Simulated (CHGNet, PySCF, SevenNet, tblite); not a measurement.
# Lattice parameter a of zinc-blende BP: levels of theory against measurement

Reference value: 4.525 Å (measured, static lattice: zero-point anharmonic expansion removed; as tabulated in Mejia-Rodriguez and Trickey (2018), arXiv:1807.09216).

```json
[
 {"level (code)": "GFN2-xTB (tblite)", "value (Å)": "4.566", "error (%)": "+0.91"},
 {"level (code)": "IPEA1-xTB (tblite)", "value (Å)": "4.524", "error (%)": "-0.02"},
 {"level (code)": "CHGNet 0.3.0", "value (Å)": "4.541", "error (%)": "+0.35"},
 {"level (code)": "SevenNet-0", "value (Å)": "4.532", "error (%)": "+0.15"},
 {"level (code)": "PBE (PySCF)", "value (Å)": "4.548 ± 0.02", "error (%)": "+0.51"},
 {"level (code)": "PBE0 (PySCF)", "value (Å)": "4.522 ± 0.02", "error (%)": "-0.07"},
 {"level (code)": "Hartree–Fock (PySCF)", "value (Å)": "4.584 ± 0.02", "error (%)": "+1.30"},
 {"level (code)": "MP2 (PySCF)", "value (Å)": "4.499 ± 0.02", "error (%)": "-0.57"}
]
```

Leaving aside IPEA1-xTB (doubt noted below): Once the reference is moved by up to 0.10 % (a margin picked here for doubts on the reference and the settings) and values within 0.10 % count as equal, the nearest can be PBE0 (-0.07 %) or SevenNet-0 (+0.15 %). Among them Hartree–Fock (+1.30 %) misses by most. Both statements take the computed values without their bars. The bars of ±0.02 Å are wider than the margin: within them PBE or MP2 could also be the nearest, and Hartree–Fock could miss by no more than GFN2-xTB. Within 2 %: GFN2-xTB, CHGNet 0.3.0, SevenNet-0, PBE, PBE0, Hartree–Fock, MP2.

A ± on a computed value is a rough bar: the spread of its extrapolation, a floor set from checks against published values, or a statistical error. GFN2-xTB: the method was fitted mainly to molecules. GFN2-xTB, IPEA1-xTB: the run uses a supercell at the zone centre in place of a k mesh. IPEA1-xTB: this parameter set was refitted to ionisation energies, not structures.

Machine-learned potentials (CHGNet 0.3.0, SevenNet-0) are trained on DFT data: a solid inside that data is no test of them.

Differences are worked out from the printed values.
